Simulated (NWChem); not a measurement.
# Cl2 (chlorine) at MP2/def2-TZVP

What is the vertical ionisation energy of Cl2 (chlorine) at MP2/def2-TZVP? 

The results are computed with NWChem 7.3.0.

**The experiment to reproduce.**

From NIST CCCBDB, for the gas: vertical ionisation energy 11.49 eV.

The results are compared with them further down.

### 1 The structure to begin with

Cl2: 2 atoms, total charge 0, spin state singlet. As SMILES, `ClCl`. The coordinates come from a PBE0-D4/def2-TZVP relaxation.

Bond lengths: Cl1–Cl2 1.982 Å.

### 2 A single-point energy at MP2/def2-TZVP

Contents of cl2.nw:

```
start cl2
title "Cl2"
memory stack 880 mb heap 220 mb global 1100 mb

geometry units angstroms noautosym nocenter noautoz
   Cl    0.845690   -0.281600    0.433600
   Cl   -0.845690    0.281600   -0.433600
end

basis "ao basis" spherical bse
   * library def2-TZVP
end

scf
   thresh 1e-08
   maxiter 80
   noprint "final vectors analysis"
end

mp2
   freeze core 10
   tight
end

task mp2 energy
```

Launch:

```console
$ nwchem cl2.nw > cl2.out
```

Output:

```text
[...]
  functions       =    74
[...]
  wavefunction    = RHF
[...]
         Total SCF energy =   -918.982916545191
      One-electron energy =  -1423.488303325990
      Two-electron energy =    427.361248616521
 Nuclear repulsion energy =     77.144138164278
        Time for solution =      4.4s
[...]
          Total MP2 energy          -919.355662469578
[...]
```

Run time: 6.3 s. Hardware: 1 thread of Intel Xeon 6975P-C (Granite Rapids), shared host; peak memory 0.13 GiB.

### 3 The doublet cation, same level

Contents of geom.xyz:

```xyz
2
Cl2 energy
Cl     0.845690    -0.281600     0.433600
Cl    -0.845690     0.281600    -0.433600
```

Contents of geom.nw:

```
start geom
title "Cl2 energy"
memory total 2200 mb
charge 1

geometry units angstrom noautosym nocenter noautoz
  load format xyz geom.xyz
end

basis spherical bse
  * library def2-TZVP
end

scf
  nopen 1
  uhf
  thresh 1e-08
  maxiter 80
  print low
end

mp2
  freeze core 10
  tight
end

task mp2
```

Launch:

```console
$ nwchem geom.nw > geom.out
```

Output:

```text
[...]
  functions       =    74
[...]
  wavefunction    = UHF
[...]
         Total SCF energy =   -918.576449948588
      One electron energy =  -1412.083750712438
      Two electron energy =    416.363162599572
 Nuclear repulsion energy =     77.144138164278
                       Sz =      0.5000
                 Sz(Sz+1) =      0.7500
                      S^2 =      0.7746
[...]
          Total MP2 energy          -918.935185276767
[...]
```

Wall time 9.3 s (1 thread of Intel Xeon 6975P-C (Granite Rapids), shared host); peak memory 0.13 GiB.

### 4 What came out

Level: MP2/def2-TZVP, 10 core orbitals frozen.

```
                                                    quantity          value
                                   singlet Cl2: total energy  -919.35566 Eh
   singlet Cl2: correlation energy (10 core orbitals frozen)     -372.7 mEh
                                doublet cation: total energy  -918.93519 Eh
doublet cation: correlation energy (10 core orbitals frozen)     -358.7 mEh
           doublet cation: ⟨S²⟩ of the reference determinant          0.775
          vertical ionisation energy (to the doublet cation)      11.442 eV
```

What this shows: The vertical ionisation energy comes to 11.44 eV (1104 kJ/mol). The measured vertical value is 11.49 eV (NIST CCCBDB): this level is 0.05 eV (0.4 %) too low.
